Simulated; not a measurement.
# BH₄ (doublet): inputs that go wrong at distance B1–H4 along a hydrogen transfer = 1.418 Å

2 inputs are run for BH₄ (doublet) as typed; the log has to tell whether the result can be used and what must change.

Program: an electronic-structure code, Gaussian basis. Level of theory: the settings change from run to run. These are calculated values, not measurements.

7 further runs of the same task are left out: 4 that didn't finish, 3 set aside as unsound or not needed.

## 1. The geometry

The geometry derives from fragments relaxed apart (PBE0/def2-TZVP) and kept rigid, so it is no stationary point. A hydrogen atom is moved between rigid fragments.

5 atoms, charge 0, spin multiplicity 2.

Atoms are counted from 1 here; the program's logs count them from 0.

Bond lengths: B1–H2 1.193 Å, B1–H3 1.193 Å, B1–H4 1.418 Å. Angles: H2–B1–H3 120.0°, H2–B1–H4 120.0°, H3–B1–H4 120.0°.

## 2. Attempt 1

Input file in.yaml:

```yaml
crystal:
  periodic: [false, false, false]
  atoms:
    - {symbol: B, position_ang: [-0.182505, 0.000000, 0.000000]}
    - {symbol: H, position_ang: [-0.779238, 1.033571, 0.000000]}
    - {symbol: H, position_ang: [-0.779238, -1.033571, 0.000000]}
    - {symbol: H, position_ang: [1.235495, 0.000000, 0.000000]}
    - {symbol: H, position_ang: [2.280495, 0.000000, 0.000000]}
basis:
  gaussian: {orbitals: 6-31G}
magnetization: {spin_polarized: false, initial_magnetization: 1}
correlation: {active_space: {window: {electrons: 1, orbitals: 2}, fixed_orbitals: true, states: [{multiplicity: 2, weights: [0.5, 1, 1]}], root: 1}}
output: {forces: true}
```

Command:

```
$ dft run in.yaml --threads 1 --pin off --events-out ev --progress --plain --max-ram 2393MiB
```

What it wrote:

```text
Functional definition: HF
  name "HF"
  cite "Fock, Z. Phys. 61, 126 (1930) doi:10.1007/BF01340294"
  parent pbe
  exchange = exact_x
  correlation = 0
385 factors; integrals over basis functions are off by at most 7.4e-8 eV
mean field evaluation 1: about -729.4374 eV, gradient 9.1e0 eV
mean field evaluation 2: about -729.4332 eV, gradient 9.1e0 eV
mean field evaluation 4: about -730.1052 eV, gradient 1.1e0 eV
mean field evaluation 8: about -730.1463 eV, gradient 6.7e-3 eV
mean field evaluation 16: about -728.1076 eV, gradient 1.3e-1 eV
mean field evaluation 32: about -728.1058 eV, gradient 2.8e-6 eV
mean field -730.14628590 eV, -26.8323810958 hartree, gradient 2.0e-6 eV, S^2 0.750000; 3 other end points of the search recorded, 0 dependent functions left out
reference -730.14628590 eV, -26.8323810958 hartree; 5, 4 occupied and 12, 13 virtual orbitals, 385 factors
Error: 3 states are sought, and the space of determinants holds 2 states of this symmetry and spin
```

Run time: 0.09 s. Hardware: 1 thread of Arm Neoverse V2, shared host.

What is wrong: The run stopped with an error. It says: «3 states are sought, and the space of determinants holds 2 states of this symmetry and spin». Cure: ask for fewer states or enlarge the space.

## 3. Attempt 2

Input file in.yaml:

```yaml
crystal:
  periodic: [false, false, false]
  atoms:
    - {symbol: B, position_ang: [-0.182505, 0.000000, 0.000000]}
    - {symbol: H, position_ang: [-0.779238, 1.033571, 0.000000]}
    - {symbol: H, position_ang: [-0.779238, -1.033571, 0.000000]}
    - {symbol: H, position_ang: [1.235495, 0.000000, 0.000000]}
    - {symbol: H, position_ang: [2.280495, 0.000000, 0.000000]}
basis:
  gaussian: {orbitals: 6-31G}
magnetization: {spin_polarized: false, initial_magnetization: 1}
correlation: {method: ccsd(t), electrons: all}
accuracy: high
scf: {lower_state_search: full}
```

The command is unchanged.

What it wrote:

```text
Error: YAML parse error: error: line 12 column 23: unknown variant `ccsd(t)`, expected one of mp2, rpa, ccsd, ccsd_t, bccd, bccd_t, ccsdt, ccsdt_q, ccsdt_q_b, ccsdtq, fci, sc_nevpt2, fic_nevpt4_sd, fic_mrcisd_q, fic_mrcisd_q_relaxed
  --> <input>:12:23
   |
10 |   gaussian: {orbitals: 6-31G}
11 | magnetization: {spin_polarized: false, initial_magnetization: 1}
12 | correlation: {method: ccsd(t), electrons: all}
   |                       ^ unknown variant `ccsd(t)`, expected one of mp2, rpa, ccsd, ccsd_t, bccd, bccd_t, ccsdt, ccsdt_q, ccsdt_q_b, ccsdtq, fci, sc_nevpt2, fic_nevpt4_sd, fic_mrcisd_q, fic_mrcisd_q_relaxed
13 | accuracy: high
14 | scf: {lower_state_search: full}
   |
```

Wall time 0.03 s (1 thread of Arm Neoverse V2, shared host).

**Diagnosis.** The run was refused. The method's name isn't one that the program knows. Fix: name one from the list in the message.

## 4. How the runs ended

```
attempt             level                ended                                                                                        cause    time
      1  CASCI(1,2)/6-31G  stopped by an error  3 states are sought, and the space of determinants holds 2 states of this symmetry and spin  0.09 s
      2   'ccsd(t)'/6-31G              refused                                           the method's name isn't one that the program knows  0.03 s
```

1 stopped by an error, 1 refused.
